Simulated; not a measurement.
With PBE (plane waves, PAW), AlNi in the CsCl type structure (Pm-3m) relaxes to a = 2.893 Å. Its formation energy from the elements is -651 meV/atom, with no fitted shifts.

Electronic character: metallic (no gap). The magnetic state found is non-magnetic (starting moments vanished).

An equation-of-state fit gives a bulk modulus of 159 GPa.

Measured, for comparison: a (Å) 2.882 [static lattice; 0 K; as given in H. Levämäki, M. P. J. Punkkinen, K. Kokko et al., Physical Review B (2014), arXiv:1402.3671] against 2.893; B₀ (GPa) 156 [room temperature; as given in arXiv:1910.09660] against 159; ΔH_f (eV/atom) -0.64 [room temperature; 298 K; as given in Amanda Wang, Ryan Kingsbury, Matthew McDermott et al., Scientific Reports (2021), doi:10.1038/s41598-021-94550-5] against -0.65. The calculation is for a static lattice.

Symmetry was held in the PBE relaxation. The workflow began spin-polarised and lost its moments. The references are the lowest solids computed at this level, not always the standard phases.

Potentials: the later of the program's two PAW sets.
